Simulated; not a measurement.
**Chalcopyrite AgAlSe2**

Computed with PBE0 (plane waves, PAW).

Numerical settings: plane-wave cutoff 460 eV, 6×6×6 k mesh, Fermi–Dirac smearing 0.01 eV, no spin polarisation, scalar-relativistic PAW data made under PBE.

Cell: measured lattice: a = 5.9500 Å, b = 5.9500 Å, c = 10.7500 Å, α = 90.00°, β = 90.00°, γ = 90.00°.

```
Item                           Result
--------  ---------------------------
band gap  2.93 eV (on the SCF k mesh)
```

Measured, for comparison: band gap 2.55 eV (temperature not stated, no zero-point or thermal correction, direct or pseudo-direct at Γ; as tabulated in Ghosh et al. (2024), arXiv:2401.16805).

Note: cell and atoms aren't relaxed at this level (largest force component 0.40 eV/Å, pressure 2.2 GPa).

Spin–orbit coupling is not included.

Static lattice: no zero-point or thermal effects.

Computing time: around 28 core-minutes (rough).
